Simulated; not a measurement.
For HfO2 (P2₁/c, No. 14), PBE-D3(BJ) (plane waves, PAW) gives:

| Item | Value |
|---|---|
| cohesive energy | 7.90 eV/atom |
| band gap | 4.04 eV |

Task: What does r²SCAN (plane waves, PAW) give for the same quantities?

Result: 
- cohesive energy: 7.82 eV/atom (drops by 0.08 eV/atom)
- band gap: 4.60 eV (grows by 0.56 eV)

For comparison: band gap 5.7 eV (measured, temperature not stated, no zero-point or thermal correction, our sources range from 5.70 to 5.84; as tabulated in Choudhary et al. (2018), arXiv:1804.01032).

Changes are worked out from the printed values.

Unless a cell is named, each level is at its own relaxed cell (PBE-D3(BJ) 11.63, r²SCAN 11.54 Å³/atom).

Levels without +SOC leave out spin–orbit coupling, which shifts energies and cells of such heavy elements.

Spin–orbit coupling is included only where a level's name says +SOC; with heavier elements it mostly lowers gaps and can invert bands. Density-functional gaps are differences of (generalised) Kohn–Sham levels.

Caveats: the relaxation could not lower the start's symmetry, so the cell can be a saddle point above a distorted one (PBE-D3(BJ), r²SCAN). The program's density-functional and Hartree–Fock values are scalar-relativistic unless marked +SOC, with PAW data made under PBE.
